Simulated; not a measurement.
**Question.** KF (rock salt, space group No. 225) is relaxed with LDA (plane waves, PAW). What lattice parameters of the conventional cell result?

**Answer.** a = 5.162 Å.

**Question.** Is it a metal or does it have a gap at this level?

**Answer.** A gap of 6.37 eV, direct.

Measured, for comparison: gap (eV) 10.90 [temperature not stated; as given in David Koller, Peter Blaha, Fabien Tran, Journal of Physics Condensed Matter (2013), arXiv:1304.4470] against 6.37; a (Å) 5.311 [0 K or low temperature; as given in Klaus Doll, Hermann Stoll, Physical review. B, Condensed matter (1997), arXiv:cond-mat/9707218] against 5.162. The calculation is for a static lattice.

Space group Fm-3m (rock salt). Symmetry was held in the LDA relaxation; phonons on a q-mesh show no instability.

Potentials: the later of the program's two PAW sets.
